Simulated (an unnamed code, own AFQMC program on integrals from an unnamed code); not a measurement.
# AlHO (singlet): AFQMC on the coupled-cluster ladder at distance Al1–O2 = 1.301 Å, cc-pVDZ

Aim: compute AlHO (singlet) with auxiliary-field quantum Monte Carlo on the same integrals as coupled cluster, and set the energies side by side.

The runs use the unnamed code, Gaussian basis, and an in-house AFQMC program on its integrals; all values are calculated; cc-pVDZ, frozen cores.

To be run: PBE (unrestricted); r2SCAN (unrestricted); PBE0 (unrestricted); B3LYP (unrestricted); wB97M-V (unrestricted); B2PLYP (unrestricted); CCSD(T) on RHF; CCSDT(Q) on RHF; Phaseless AFQMC, CISD trial on RHF; Phaseless AFQMC, single-determinant trial on RHF; Free-projection AFQMC, CISD trial on RHF; Phaseless AFQMC, single-determinant trial on RHF; UHF.

6 further runs of the same task are left out: 1 for a known fault of the program, 5 that didn't finish.

## (1) What is computed

The geometry derives from a PBE0/def2-TZVP stationary point (not a proven minimum). One bond is set to the value named and the two fragments are kept rigid.

3 atoms, charge 0, spin multiplicity 1.

Atoms are counted from 1 here; the program's logs count them from 0.

Bond lengths: Al1–O2 1.301 Å, Al1–H3 1.568 Å. Angles: O2–Al1–H3 180.0°.

## (2) PBE (unrestricted)

in.yaml reads:

```yaml
crystal:
  periodic: [false, false, false]
  atoms:
    - {symbol: Al, position_ang: [0.000000, 0.000000, -0.089112]}
    - {symbol: O, position_ang: [0.000000, 0.000000, -1.390112]}
    - {symbol: H, position_ang: [0.000000, 0.000000, 1.479223]}
basis:
  gaussian: {orbitals: cc-pVDZ}
magnetization: {spin_polarized: true, initial_magnetization: 0}
hamiltonian: {xc: {name: PBE}}
output: {orbitals: {seedname: orbitals}}
```

The run is started by

```console
> dft run in.yaml --threads 1 --pin off --events-out ev --progress --plain --max-ram 1382MiB
```

The log of the run:

```text
Functional definition: PBE
  name "PBE"
  cite "Perdew, Burke & Ernzerhof, Phys. Rev. Lett. 77, 3865 (1996) doi:10.1103/PhysRevLett.77.3865"
  parent pbe
  parameter kappa = 0.804
  parameter beta = 0.06672455060314922
  exchange = pbe_x(kappa = kappa, mu = beta*pi^2/3)
  correlation = pbe_c(beta = beta)
446 factors; their error is unknown
mean field evaluation 1: about -8635.5380 eV, gradient 5.9e1 eV
mean field evaluation 2: about -8450.3434 eV, gradient 1.3e2 eV
mean field evaluation 4: about -8648.4095 eV, gradient 9.5e0 eV
mean field evaluation 8: about -8649.3533 eV, gradient 2.7e-1 eV
mean field evaluation 16: about -8649.3226 eV, gradient 4.3e-6 eV
mean field -8649.32261179 eV, -317.8567432620 hartree, gradient 4.3e-6 eV, S^2 0.000000; 0 other end points of the search recorded, 0 dependent functions left out
reference -8649.32264768 eV, -317.8567445807 hartree; 11, 11 occupied and 26, 26 virtual orbitals, 446 factors
Total energy: -8649.32264768 eV, -317.8567445807 hartree
```

It took 0.39 s on 1 thread of Intel Xeon 6975P-C (Granite Rapids), shared host.

From the report: ⟨S²⟩ of the determinant 0.000 (pure singlet: 0.00).

## (3) r2SCAN (unrestricted)

in.yaml, as its differences from that of step 2:

```diff
@@ -9,3 +9,2 @@
 magnetization: {spin_polarized: true, initial_magnetization: 0}
-hamiltonian: {xc: {name: PBE}}
-output: {orbitals: {seedname: orbitals}}
+hamiltonian: {xc: {name: r2SCAN}}
```

Launched as before.

The log of the run:

```text
Functional definition: r2SCAN
  name "r2SCAN"
  cite "Furness, Kaplan, Ning, Perdew & Sun, J. Phys. Chem. Lett. 11, 8208 (2020) doi:10.1021/acs.jpclett.0c02405"
  cite "Furness, Kaplan, Ning, Perdew & Sun, J. Phys. Chem. Lett. 11, 9248 (2020) doi:10.1021/acs.jpclett.0c03077"
  parent r2scan
  parameter k0 = 0.174
  parameter k1 = 0.065
  parameter a1 = 4.9479
  exchange = r2scan_x(k0 = k0, k1 = k1, a1 = a1)
  correlation = r2scan_c
446 factors; their error is unknown
mean field evaluation 1: about -8641.4773 eV, gradient 5.5e1 eV
mean field evaluation 2: about -8469.8474 eV, gradient 1.3e2 eV
mean field evaluation 4: about -8653.0890 eV, gradient 6.7e0 eV
mean field evaluation 8: about -8653.5234 eV, gradient 4.9e-2 eV
mean field evaluation 16: about -8653.4935 eV, gradient 5.0e-6 eV
mean field -8653.49348678 eV, -318.0100200908 hartree, gradient 5.0e-6 eV, S^2 0.000000; 0 other end points of the search recorded, 0 dependent functions left out
reference -8653.49350216 eV, -318.0100206556 hartree; 11, 11 occupied and 26, 26 virtual orbitals, 446 factors
Total energy: -8653.49350216 eV, -318.0100206556 hartree
```

It took 0.81 s on 1 thread of Intel Xeon 6975P-C (Granite Rapids), shared host.

From the report: ⟨S²⟩ of the determinant 0.000 (pure singlet: 0.00).

## (4) PBE0 (unrestricted)

in.yaml, as its differences from that of step 3:

```diff
@@ -9,2 +9,3 @@
 magnetization: {spin_polarized: true, initial_magnetization: 0}
-hamiltonian: {xc: {name: r2SCAN}}
+hamiltonian: {xc: {name: PBE0}}
+output: {orbitals: {seedname: orbitals}}
```

Same command.

The log of the run:

```text
Functional definition: PBE0
  name "PBE0"
  cite "Adamo & Barone, J. Chem. Phys. 110, 6158 (1999) doi:10.1063/1.478522"
  cite "Perdew, Burke & Ernzerhof, Phys. Rev. Lett. 77, 3865 (1996) doi:10.1103/PhysRevLett.77.3865"
  parent pbe
  parameter a = 0.25
  parameter kappa = 0.804
  parameter beta = 0.06672455060314922
  exchange = (1 - a)*pbe_x(kappa = kappa, mu = beta*pi^2/3) + a*exact_x
  correlation = pbe_c(beta = beta)
354 factors; integrals over basis functions are off by at most 1.0e-3 eV
mean field evaluation 1: about -8639.0678 eV, gradient 5.2e1 eV
mean field evaluation 2: about -8498.6447 eV, gradient 1.4e2 eV
mean field evaluation 4: about -8649.7866 eV, gradient 2.0e0 eV
mean field evaluation 8: about -8649.8690 eV, gradient 1.3e-1 eV
mean field evaluation 16: about -8649.8691 eV, gradient 3.9e-5 eV
mean field -8649.86910527 eV, -317.8768265269 hartree, gradient 3.9e-5 eV, S^2 0.000000; 0 other end points of the search recorded, 0 dependent functions left out
reference -8649.86913240 eV, -317.8768275240 hartree; 11, 11 occupied and 26, 26 virtual orbitals, 354 factors
Total energy: -8649.86913240 eV, -317.8768275240 hartree
```

Run time: 0.75 s. Hardware: 1 thread of Intel Xeon 6975P-C (Granite Rapids), shared host.

From the report: ⟨S²⟩ of the determinant 0.000 (pure singlet: 0.00).

## (5) B3LYP (unrestricted)

in.yaml, as its differences from that of step 4:

```diff
@@ -9,3 +9,2 @@
 magnetization: {spin_polarized: true, initial_magnetization: 0}
-hamiltonian: {xc: {name: PBE0}}
-output: {orbitals: {seedname: orbitals}}
+hamiltonian: {xc: {name: B3LYP}}
```

Same command.

The log of the run (excerpt; [...] marks lines left out):

```text
Functional definition: B3LYP
  name "B3LYP"
  cite "Stephens, Devlin, Chabalowski & Frisch, J. Phys. Chem. 98, 11623 (1994) doi:10.1021/j100096a001"
  cite "Becke, Phys. Rev. A 38, 3098 (1988) doi:10.1103/PhysRevA.38.3098"
  cite "Lee, Yang & Parr, Phys. Rev. B 37, 785 (1988) doi:10.1103/PhysRevB.37.785"
  cite "Vosko, Wilk & Nusair, Can. J. Phys. 58, 1200 (1980) doi:10.1139/p80-159"
[...]
354 factors; integrals over basis functions are off by at most 1.0e-3 eV
[...]
mean field -8655.93068590 eV, -318.0995855061 hartree, gradient 4.6e-5 eV, S^2 0.000000; 0 other end points of the search recorded, 0 dependent functions left out
reference -8655.93088602 eV, -318.0995928605 hartree; 11, 11 occupied and 26, 26 virtual orbitals, 354 factors
Total energy: -8655.93088602 eV, -318.0995928605 hartree
```

Run time: 0.96 s. Hardware: 1 thread of Intel Xeon 6975P-C (Granite Rapids), shared host.

From the report: ⟨S²⟩ of the determinant 0.000 (pure singlet: 0.00).

## (6) wB97M-V (unrestricted)

in.yaml, as its differences from that of step 5:

```diff
@@ -9,2 +9,3 @@
 magnetization: {spin_polarized: true, initial_magnetization: 0}
-hamiltonian: {xc: {name: B3LYP}}
+hamiltonian: {xc: {name: wB97M-V}}
+output: {orbitals: {seedname: orbitals}}
```

The command is unchanged.

The log of the run (excerpt; [...] marks lines left out):

```text
Functional definition: wB97M-V
  name "wB97M-V"
  cite "Mardirossian & Head-Gordon, J. Chem. Phys. 144, 214110 (2016) doi:10.1063/1.4952647"
  cite "Becke, J. Chem. Phys. 107, 8554 (1997) doi:10.1063/1.475007"
  cite "Vydrov & Van Voorhis, J. Chem. Phys. 133, 244103 (2010) doi:10.1063/1.3521275"
  # Of w^i u^j: cxij and so on, Table III.
[...]
  gx(w, u) = 1 - cx + cx01*u + cx10*w
  gss(w, u) = css00 + css04*u^4 + css10*w + css20*w^2 + css43*w^4*u^3
  gos(w, u) = cos00 + cos10*w + (cos20 + cos21*u)*w^2 + (cos60 + cos61*u)*w^6
[...]
      + integral(e_c_pw_mod_opposite_spin*gos(b97_w_opposite, b97_u_opposite)) + vv10(b, c)
354 factors; integrals over basis functions are off by at most 1.0e-3 eV
111 factors; integrals over basis functions are off by at most 1.9e-5 eV
[...]
mean field -8654.33408251 eV, -318.0409114138 hartree, gradient 2.8e-5 eV, S^2 0.000000; 0 other end points of the search recorded, 0 dependent functions left out
reference -8654.33412454 eV, -318.0409129583 hartree; 11, 11 occupied and 26, 26 virtual orbitals, 354 factors
Total energy: -8654.33412454 eV, -318.0409129583 hartree
```

Wall time 2.6 s (1 thread of Intel Xeon 6975P-C (Granite Rapids), shared host).

From the report: ⟨S²⟩ of the determinant 0.000 (pure singlet: 0.00).

## (7) B2PLYP (unrestricted)

in.yaml, as its differences from that of step 6:

```diff
@@ -9,3 +9,3 @@
 magnetization: {spin_polarized: true, initial_magnetization: 0}
-hamiltonian: {xc: {name: wB97M-V}}
-output: {orbitals: {seedname: orbitals}}
+hamiltonian: {xc: {name: B2PLYP}}
+correlation: {electrons: outside_noble_gas}
```

Same command.

The log of the run (excerpt; [...] marks lines left out):

```text
Functional definition: B2PLYP
  name "B2PLYP"
  cite "Grimme, J. Chem. Phys. 124, 034108 (2006) doi:10.1063/1.2148954"
  cite "Becke, Phys. Rev. A 38, 3098 (1988) doi:10.1103/PhysRevA.38.3098"
  cite "Lee, Yang & Parr, Phys. Rev. B 37, 785 (1988) doi:10.1103/PhysRevB.37.785"
[...]
354 factors; integrals over basis functions are off by at most 1.0e-3 eV
[...]
mean field -8648.14964225 eV, -317.8136374263 hartree, gradient 4.8e-6 eV, S^2 0.000000; 0 other end points of the search recorded, 0 dependent functions left out
6 core orbitals not correlated: weight in the atoms' cores, before any rotation towards them, 0.998 or more for the frozen orbitals, at most 0.001 for the correlated occupied ones
reference -8648.14976821 eV, -317.8136420553 hartree; 5, 5 occupied and 26, 26 virtual orbitals, 354 factors
second order -8.35197865 eV of doubles, -0.00000000 eV of singles
Total energy: -8650.40480245 eV, -317.8965130349 hartree
```

It took 0.63 s on 1 thread of Intel Xeon 6975P-C (Granite Rapids), shared host.

From the report: ⟨S²⟩ of the determinant 0.000 (pure singlet: 0.00).

## (8) CCSD(T) on RHF

in.yaml, as its differences from that of step 7:

```diff
@@ -8,4 +8,3 @@
   gaussian: {orbitals: cc-pVDZ}
-magnetization: {spin_polarized: true, initial_magnetization: 0}
-hamiltonian: {xc: {name: B2PLYP}}
-correlation: {electrons: outside_noble_gas}
+magnetization: {spin_polarized: false}
+correlation: {method: ccsd_t, electrons: outside_noble_gas, hamiltonian_folder: ham}
```

Launched as before.

The log of the run (excerpt; [...] marks lines left out):

```text
Functional definition: HF
  name "HF"
  cite "Fock, Z. Phys. 61, 126 (1930) doi:10.1007/BF01340294"
  parent pbe
[...]
354 factors; integrals over basis functions are off by at most 1.0e-3 eV
[...]
mean field -8630.95923642 eV, -317.1819016643 hartree, gradient 1.3e-6 eV, S^2 0.000000; 0 other end points of the search recorded, 0 dependent functions left out
6 core orbitals not correlated: weight in the atoms' cores, before any rotation towards them, 0.999 or more for the frozen orbitals, at most 0.001 for the correlated occupied ones
reference -8630.95923642 eV, -317.1819016643 hartree; 5, 5 occupied and 26, 26 virtual orbitals, 354 factors
second order -6.63061418 eV of doubles, -0.00000000 eV of singles
cycle   1  -6.53110596 eV  change    1.0e-1 eV  update   1.1e-1
[...]
cycle  11  -6.86298604 eV  change   -4.9e-6 eV  update   5.9e-6
perturbative correction -0.18925235 eV, -0.0069548956 hartree
Total energy: -8638.01147481 eV, -317.4410666448 hartree
```

It took 0.24 s on 1 thread of Intel Xeon 6975P-C (Granite Rapids), shared host.

From the report: correlation -7.0522 eV; T1 0.026; largest double amplitude 0.04.

This run also writes the integrals to the folder ham.

## (9) CCSDT(Q) on RHF

in.yaml, as its differences from that of step 8:

```diff
@@ -9,2 +9,2 @@
 magnetization: {spin_polarized: false}
-correlation: {method: ccsd_t, electrons: outside_noble_gas, hamiltonian_folder: ham}
+correlation: {method: ccsdt_q, electrons: outside_noble_gas}
```

The command is unchanged.

The log of the run (excerpt; [...] marks lines left out):

```text
Functional definition: HF
  name "HF"
  cite "Fock, Z. Phys. 61, 126 (1930) doi:10.1007/BF01340294"
  parent pbe
[...]
637 factors; integrals over basis functions are off by at most 1.4e-7 eV
[...]
mean field -8630.95934764 eV, -317.1819057515 hartree, gradient 1.3e-6 eV, S^2 0.000000; 0 other end points of the search recorded, 0 dependent functions left out
6 core orbitals not correlated: weight in the atoms' cores, before any rotation towards them, 0.999 or more for the frozen orbitals, at most 0.001 for the correlated occupied ones
reference -8630.95934764 eV, -317.1819057515 hartree; 5, 5 occupied and 26, 26 virtual orbitals, 637 factors
second order -6.63064534 eV of doubles, -0.00000000 eV of singles
cycle   1  -6.53111648 eV  change    1.0e-1 eV  update   1.2e-1
[...]
cycle  17  -7.07065169 eV  change    5.4e-7 eV  update   3.5e-7
perturbative correction -0.02936463 eV, -0.0010791304 hartree
Total energy: -8638.05936396 eV, -317.4428265388 hartree
```

Wall time 1.9 s (1 thread of Intel Xeon 6975P-C (Granite Rapids), shared host).

From the report: correlation -7.1000 eV; T1 0.026; largest double amplitude 0.05.

(Continued in part 2 of 2.)
